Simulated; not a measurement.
In plane-wave PAW PBE, InSe in the hexagonal phase (P6_3/mmc; In on 4f, Se on 4f) relaxes to a = 4.088 Å, c = 18.598 Å. In has 3 nearest neighbours from 2.68 Å (trigonal pyramidal); Se has 3 nearest neighbours from 2.68 Å (trigonal pyramidal). Its formation energy from the elements is -0.52 eV/atom, with no fitted shifts.

The Kohn–Sham gap is 0.76 eV (direct). The valence maximum lies at Γ and the conduction minimum at Γ.

Measured, for comparison: gap (eV) 1.17 [temperature not stated; as given in Sangtae Kim, Miso Lee, Changho Hong et al., Scientific Data (2020), doi:10.1038/s41597-020-00723-8] against 0.76 (no spin–orbit coupling). The calculation is for a static lattice.

The PBE relaxation kept the symmetry of its start. A crystal of weakly bound layers computed without a dispersion correction: the cell and the soft elastic constants depend strongly on that. The references are the lowest solids computed at this level, not always the standard phases. Spin–orbit coupling is left out wherever it is not named.

Potentials: the earlier of the program's two PAW sets.
